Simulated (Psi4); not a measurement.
**PBE/cc-pVDZ run of C4H6 (Bicyclo[1.1.0]butane)**

What is the vertical ionisation energy of C4H6 (Bicyclo[1.1.0]butane) at PBE/cc-pVDZ? 

The results are computed with Psi4 1.11.

1 further run of the same task is left out (set aside as unsound or not needed).

**What was measured.**

NIST CCCBDB quotes, for the gas: dipole moment 0.68 D.

How close the calculation comes is told below.

## 1. The structure to begin with

C4H6 has 10 atoms, charge 0, and is taken as a singlet. SMILES: `C1C2CC12`. Geometry: relaxed at PBE0-D4/def2-TZVP.

Bond lengths: C1–C2 1.489 Å, C2–C3 1.489 Å, C1–C4 1.489 Å, C2–C4 1.478 Å, C3–C4 1.489 Å, C1–H5 1.086 Å, C1–H6 1.091 Å, C2–H7 1.078 Å, C3–H8 1.091 Å, C3–H9 1.086 Å, C4–H10 1.078 Å. Some angles: C1–C2–C3 98.3°, C1–C2–C4 60.3°, C3–C2–C4 60.3°, C2–C1–C4 59.5°, C2–C3–C4 59.5°, C1–C4–C2 60.3°, C1–C4–C3 98.3°, C2–C4–C3 60.3°, C1–C2–H7 130.1°, C3–C2–H7 130.1°.

## 2. Energy and forces at PBE/cc-pVDZ

Contents of calc.py:

```python
import psi4

psi4.set_memory(2200000000)
psi4.set_num_threads(1)
psi4.core.set_output_file('run.log', False)

molecule = psi4.geometry("""
0 1
C     -0.500360     0.926240    -0.506260
C     -0.480080    -0.553570    -0.339790
C      0.234320    -0.614330     0.965540
C      0.762290     0.222750    -0.147350
H     -0.581140     1.306650    -1.520300
H     -0.999060     1.537560     0.247130
H     -0.700790    -1.335320    -1.047900
H     -0.206710    -0.123920     1.834450
H      0.771970    -1.530770     1.190450
H      1.699560     0.164700    -0.675970
units angstrom
symmetry c1
""")

psi4.set_options({
    'basis': 'cc-pVDZ',
    'reference': 'rks',
    'puream': True,
    'e_convergence': 1e-09,
    'd_convergence': 1e-08,
    'scf_type': 'pk',
    'dft_radial_points': 99,
    'dft_spherical_points': 590,
})

e_tot, wfn = psi4.gradient('pbe', return_wfn=True)
psi4.oeprop(wfn, 'QUADRUPOLE', 'WIBERG_LOWDIN_INDICES', 'DIPOLE', title='PBE')
print('gradient / Eh bohr^-1')
print(e_tot.np.round(6))
print(f'energy = {wfn.energy():.10f} Eh')
```

The run is started by

```console
$ python calc.py
```

run.log (excerpt; [...] marks lines left out):

```text
[...]
  Running in c1 symmetry.
[...]
  Nuclear repulsion =  116.967317409874767
[...]
  Multiplicity = 1
[...]
  Nalpha       = 15
  Nbeta        = 15
[...]
    Number of basis functions: 86
[...]
   @RKS iter   1:  -155.25798090326668    4.07323e-01   1.05697e-02 DIIS/ADIIS
[...]
   @RKS iter  11:  -155.74169490623990   -1.00044e-11   7.95184e-09 DIIS
[...]
    Orbital Energies [Eh]
    ---------------------
    Doubly Occupied:
       1A     -9.906913     2A     -9.906738     3A     -9.904822
       4A     -9.904787     5A     -0.850937     6A     -0.620240
       7A     -0.514351     8A     -0.511911     9A     -0.464740
      10A     -0.383867    11A     -0.374046    12A     -0.319307
      13A     -0.281526    14A     -0.273730    15A     -0.209309
[...]
  @RKS Final Energy:  -155.74169490623990
   => Energetics <=
    Nuclear Repulsion Energy =            116.9673174098747666
    One-Electron Energy =                -439.5773424597076087
    Two-Electron Energy =                 190.6201585390820412
    DFT Exchange-Correlation Energy =     -23.7518283954890776
    Empirical Dispersion Energy =           0.0000000000000000
    VV10 Nonlocal Energy =                  0.0000000000000000
    Total Energy =                       -155.7416949062398999
[...]
  -Total Gradient:
     Atom            X                  Y                   Z
    ------   -----------------  -----------------  -----------------
       1        0.002153920542    -0.003767002278     0.001311270205
       2        0.011452047283     0.005991883302     0.000560294149
       3       -0.000540287641     0.001886336438    -0.004093228971
       4       -0.010160115346    -0.007519349912    -0.002795805105
       5        0.000866832551    -0.004033412989     0.010619288718
       6        0.005321340797    -0.006607780582    -0.007687311297
       7        0.002551855056     0.008770979403     0.007906443831
       8        0.004518784848    -0.004923854365    -0.009294592441
       9       -0.005637161977     0.009602815166    -0.002408706380
      10       -0.010527119492     0.000599273943     0.005882181919
[...]
 Multipole Moments:
 ------------------------------------------------------------------------------------
     Multipole            Electronic (a.u.)      Nuclear  (a.u.)        Total (a.u.)
 ------------------------------------------------------------------------------------
 L = 1.  Multiply by 2.5417464519 to convert [e a0] to [Debye]
 Dipole X            :          0.1587424           -0.0336571            0.1250852
 Dipole Y            :         -0.1860362            0.0393520           -0.1466842
 Dipole Z            :         -0.2739663            0.0579894           -0.2159769
 Magnitude           :                                                    0.2894972
 L = 2.  Multiply by 1.3450342976 to convert [e a0^2] to [Debye ang]
 Quadrupole XX       :        -62.1957383           43.0487860          -19.1469523
 Quadrupole XY       :         10.9119234          -11.6655510           -0.7536276
[...]
```

On the terminal:

```text
gradient / Eh bohr^-1
[[ 0.002154 -0.003767  0.001311]
 [ 0.011452  0.005992  0.00056 ]
 [-0.00054   0.001886 -0.004093]
 [-0.01016  -0.007519 -0.002796]
 [ 0.000867 -0.004033  0.010619]
 [ 0.005321 -0.006608 -0.007687]
 [ 0.002552  0.008771  0.007906]
 [ 0.004519 -0.004924 -0.009295]
 [-0.005637  0.009603 -0.002409]
 [-0.010527  0.000599  0.005882]]
energy = -155.7416949062 Eh
```

Run time: 35 s. Hardware: 1 thread of Intel Xeon Platinum 8375C at 2.90GHz (Ice Lake), shared host; peak memory 1 GiB.

## 3. The doublet cation, same level

Contents of c4h6.xyz:

```xyz
10
C4H6
C     -0.500360     0.926240    -0.506260
C     -0.480080    -0.553570    -0.339790
C      0.234320    -0.614330     0.965540
C      0.762290     0.222750    -0.147350
H     -0.581140     1.306650    -1.520300
H     -0.999060     1.537560     0.247130
H     -0.700790    -1.335320    -1.047900
H     -0.206710    -0.123920     1.834450
H      0.771970    -1.530770     1.190450
H      1.699560     0.164700    -0.675970
```

Contents of c4h6.py:

```python
import psi4

psi4.set_memory(2200000000)
psi4.set_num_threads(1)
psi4.core.set_output_file('run.log', False)

with open('c4h6.xyz') as f:
    atoms = ''.join(f.readlines()[2:])
molecule = psi4.geometry('1 2\n' + atoms + 'symmetry c1\nno_reorient\nno_com')

psi4.set_options({
    'basis': 'cc-pVDZ',
    'reference': 'uks',
    'puream': True,
    'e_convergence': 1e-09,
    'd_convergence': 1e-08,
    'scf_type': 'pk',
    'dft_radial_points': 99,
    'dft_spherical_points': 590,
    'maxiter': 100,
})

result, w = psi4.gradient("pbe", return_wfn=True)
psi4.oeprop(w, "WIBERG_LOWDIN_INDICES", "QUADRUPOLE", "MULLIKEN_CHARGES", title="PBE")
print('gradient / Eh bohr^-1')
print(result.np.round(6))
print(f'energy = {w.energy():.10f} Eh')
for k, v in sorted(psi4.core.scalar_variables().items()):
    print(f'{k:45s} {v:18.10f}')
```

The run is started by

```console
$ python c4h6.py
```

run.log (excerpt; [...] marks lines left out):

```text
[...]
  Running in c1 symmetry.
[...]
  Nuclear repulsion =  116.967317409874767
[...]
  Multiplicity = 2
[...]
  Nalpha       = 15
  Nbeta        = 14
[...]
    Number of basis functions: 86
[...]
   @UKS iter   1:  -155.14909544287758    5.16208e-01   7.83755e-03 ADIIS/DIIS
[...]
   @UKS iter  12:  -155.40592139805952   -2.84786e-11   8.17645e-09 DIIS
[...]
   @S^2 Observed:                7.545458625E-01
[...]
  @UKS Final Energy:  -155.40592139805952
   => Energetics <=
    Nuclear Repulsion Energy =            116.9673174098747666
    One-Electron Energy =                -431.5709074871930397
    Two-Electron Energy =                 182.6323556376759143
    DFT Exchange-Correlation Energy =     -23.4346869584171884
    Empirical Dispersion Energy =           0.0000000000000000
    VV10 Nonlocal Energy =                  0.0000000000000000
    Total Energy =                       -155.4059213980595189
[...]
  -Total Gradient:
     Atom            X                  Y                   Z
    ------   -----------------  -----------------  -----------------
       1       -0.017596604435     0.019928782217     0.033332240781
       2        0.083317140352     0.018932300516    -0.021768704718
       3       -0.019165297912     0.023225076429     0.030181270852
       4       -0.046469672582    -0.062158499941    -0.041862582400
       5        0.002576051782    -0.006592319365     0.009907664224
       6        0.004933346172    -0.004154476610    -0.015118581937
       7        0.002494271848     0.011391782468     0.010678408520
       8        0.008470128760    -0.011570972820    -0.008032048001
       9       -0.005128575594     0.009561624373    -0.005525806756
      10       -0.013430708470     0.001436610274     0.008208002681
[...]
  Mulliken Charges: (a.u.)
   Center  Symbol    Alpha    Beta     Spin     Total
       1     C     2.95271  2.95717 -0.00447  0.09012
       2     C     3.19321  2.77722  0.41599  0.02957
       3     C     2.95271  2.95717 -0.00447  0.09012
       4     C     3.19330  2.77714  0.41616  0.02956
       5     H     0.44283  0.43276  0.01007  0.12440
       6     H     0.47237  0.37541  0.09696  0.15223
       7     H     0.43884  0.45748 -0.01864  0.10368
       8     H     0.47237  0.37541  0.09696  0.15223
       9     H     0.44284  0.43276  0.01007  0.12440
      10     H     0.43884  0.45748 -0.01865  0.10368
[...]
```

The script printed:

```text
gradient / Eh bohr^-1
[[-0.017597  0.019929  0.033332]
 [ 0.083317  0.018932 -0.021769]
 [-0.019165  0.023225  0.030181]
 [-0.04647  -0.062158 -0.041863]
 [ 0.002576 -0.006592  0.009908]
 [ 0.004933 -0.004154 -0.015119]
 [ 0.002494  0.011392  0.010678]
 [ 0.00847  -0.011571 -0.008032]
 [-0.005129  0.009562 -0.005526]
 [-0.013431  0.001437  0.008208]]
energy = -155.4059213981 Eh
CURRENT ENERGY                                   -155.4059213981
CURRENT REFERENCE ENERGY                         -155.4059213981
DD SOLVATION ENERGY                                 0.0000000000
DFT FUNCTIONAL TOTAL ENERGY                      -155.4059213981
DFT TOTAL ENERGY                                 -155.4059213981
DFT VV10 ENERGY                                     0.0000000000
DFT XC ENERGY                                     -23.4346869584
GRID ELECTRONS ALPHA                               15.0000006345
GRID ELECTRONS BETA                                14.0000004331
GRID ELECTRONS TOTAL                               29.0000010676
NUCLEAR REPULSION ENERGY                          116.9673174099
ONE-ELECTRON ENERGY                              -431.5709074872
PCM POLARIZATION ENERGY                             0.0000000000
PE ENERGY                                           0.0000000000
SCF ITERATION ENERGY                             -155.4059213981
SCF ITERATIONS                                     12.0000000000
SCF TOTAL ENERGY                                 -155.4059213981
TWO-ELECTRON ENERGY                               182.6323556377
XC GRID RADIAL POINTS                              99.0000000000
XC GRID SPHERICAL POINTS                          590.0000000000
XC GRID TOTAL POINTS                           547775.0000000000
```

Wall time 50 s (1 thread of Intel Xeon Platinum 8375C at 2.90GHz (Ice Lake), shared host); peak memory 1 GiB.

## 4. Summary of results

Level: PBE/cc-pVDZ.

```
                                          quantity          value
                        singlet C4H6: total energy  -155.74169 Eh
                       singlet C4H6: dipole moment         0.74 D
                         singlet C4H6: HOMO energy       -5.70 eV
                         singlet C4H6: LUMO energy        1.35 eV
                       singlet C4H6: HOMO–LUMO gap        7.04 eV
            singlet C4H6: largest force on an atom     0.666 eV/Å
                      doublet cation: total energy  -155.40592 Eh
doublet cation: HOMO energy (highest over α and β)      -13.72 eV
 doublet cation: LUMO energy (lowest over α and β)      -12.56 eV
                              doublet cation: ⟨S²⟩          0.755
          doublet cation: largest force on an atom     4.534 eV/Å
vertical ionisation energy (to the doublet cation)       9.137 eV
```

What this shows: The vertical ionisation energy comes to 9.14 eV (211 kcal/mol). The largest force (singlet C4H6) is 0.67 eV/Å: the shape isn't a stationary point for this species at this level. −ε(HOMO) before ionisation, 5.70 eV, is 3.44 eV below this ionisation energy. At PBE/cc-pVDZ: Experiment gives 0.68 D for the dipole moment (NIST CCCBDB), so the computed value is 0.06 D (8 %) too high.
